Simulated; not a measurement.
# Computed properties of Cu3Au

Cu₃Au:
```xyz
4
Lattice="3.6714 0.0000 0.0000 0.0000 3.6714 0.0000 0.0000 0.0000 3.6714" Properties=species:S:1:pos:R:3 pbc="T T T"
Cu     0.0000     1.8357     1.8357
Cu     1.8357     0.0000     1.8357
Cu     1.8357     1.8357     0.0000
Au     0.0000     0.0000     0.0000
```

Space group Pm-3m (No. 221), Cu3Au type; conventional cell a = b = c = 3.6714 Å, α = β = γ = 90.00°.

Method: DFT-LDA with PAW potentials. Geometry: relaxed at this level of theory. Other levels are named where they apply.

### Cell and energy

Volume per atom: 12.37 Å³
Density: 13.01 g/cm³
Formation energy from the elements (no fitted shifts): -0.043 eV/atom

### Electronic structure

- Electronic character: metallic (no gap)
- Density of states at the Fermi level: 0.25 states/eV per atom (mean over ±0.08 eV)

### Mechanics

- Bulk modulus (Birch–Murnaghan fit): 1900 kbar
- Pressure derivative B′: 5.2
- Elastic constants (relaxed ions, GPa): C11 = 238, C12 = 166, C44 = 84.5
- Mechanical stability: stable (all eigenvalues of C positive)
- Hill bulk and shear moduli: 190 and 60.1 GPa
- Young's modulus: 163 GPa
- Poisson's ratio: 0.36
- Debye temperature from the elastic constants: 311 K

### Phonons

* **Highest zone-centre frequency**: 6.96 THz
* **Zone-centre stability**: no imaginary mode at Γ

Measured values beside these (the calculation is for a static lattice, so differences also hold thermal and zero-point effects unless the basis says static lattice):

```tsv
quantity	measured	LDA	basis and source
a (Å)	3.750	3.671	temperature not stated; as given in Niraj K. Nepal, Santosh Adhikari, Jefferson E. Bates et al., Physical review. B. (2019), arXiv:1905.09348
ΔH_f (eV/atom)	-0.07	-0.04	room temperature; 320 K; as given in Niraj K. Nepal, Santosh Adhikari, Jefferson E. Bates et al., Physical review. B. (2019), arXiv:1905.09348
```

The LDA relaxation kept the symmetry of its start. The run is not spin-polarised. As this level gives no gap, shear constants depend on the k-mesh and smearing (Fermi–Dirac, 0.1 eV here). As this level gives no gap, phonon frequencies hold no LO–TO term and depend on the k-mesh and smearing (Fermi–Dirac, 0.1 eV here). The references are the lowest solids computed at this level, not always the standard phases. Scalar-relativistic: spin–orbit coupling is off unless named, which matters more the heavier the elements.

Potentials: the earlier of the program's two PAW sets. The files were generated under PBE; for other functionals the program regenerates the frozen cores, and for LDA and PBEsol the local potential too.
